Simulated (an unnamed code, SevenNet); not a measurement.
How well does each level of theory give the volume per atom of PdS (P4₂/m, No. 84)?

Reference value: 17.08 Å³/atom (measured, temperature not stated, copied from a table, unchecked, not corrected to a static lattice; as tabulated in doi:10.1107/S0108270185009623).

| level (code) | value (Å³/atom) |
|---|---|
| SevenNet-0 | 17.79 |
| SevenNet-l3i5 | 17.79 |
| LDA (unnamed code) | ? |
| PBE (unnamed code) | 17.67 |
| PBEsol (unnamed code) | 16.86 |

### Question
Complete the blanks.

### Answer

- LDA (unnamed code), value (Å³/atom): 16.46

Differences against the reference: SevenNet-0 +4.2 %, SevenNet-l3i5 +4.2 %, LDA -3.6 %, PBE +3.5 %, PBEsol -1.3 %.

The reference's temperature isn't stated, so close values are not ranked against it.

The reference isn't brought to a static lattice, while the calculations are for one, so the differences are not the levels' errors alone. A static lattice is as a rule a little smaller than the measured one.  unnamed's density-functional and Hartree–Fock values are scalar-relativistic unless marked +SOC, with PAW data made under PBE.

Machine-learned potentials (SevenNet-0, SevenNet-l3i5) are trained on DFT data: a solid inside that data is no test of them.

Differences are worked out from the printed values.
